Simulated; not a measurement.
For rock-salt SnTe (cubic form, which distorts at low temperature), PBE-D3(BJ) (plane waves, PAW) gives:

* **lattice constant a**: 6.309 Å
* **formation enthalpy**: -0.289 eV/atom

Problem. What does r²SCAN (PAW) give for the same quantities?

Solution. 
- lattice constant a: 6.371 Å (increases by 1.0 %)
- formation enthalpy: -0.324 eV/atom (moves by -0.035 eV/atom)

For comparison: lattice constant a 6.316 Å (measured, room temperature, no zero-point or thermal correction; as tabulated in Maiti et al. (2022), arXiv:2109.01420); formation enthalpy -0.315 ± 0.004 eV/atom (measured, 298 K, copied from a table, unchecked, no zero-point or thermal correction; as tabulated in Wang et al. (2021), doi:10.1038/s41598-021-94550-5).

Changes are worked out from the printed values. The calculated formation enthalpies are static-lattice values relative to β-Sn and trigonal Te.

Unless a cell is named, each level is at its own relaxed cell (PBE-D3(BJ) 31.39, r²SCAN 32.33 Å³/atom).

Levels without +SOC leave out spin–orbit coupling, which shifts energies and cells of such heavy elements.

Caveats: an element that serves as reference relaxed to a cell well above its measured volume (r²SCAN); symmetry holds this phase in the static calculation, where it need not be a minimum (PBE-D3(BJ), r²SCAN); an interatomic distance lies near a switch of the dispersion term, which can move the cell (PBE-D3(BJ)). The program's density-functional and Hartree–Fock values are scalar-relativistic unless marked +SOC, with PAW data made under PBE.
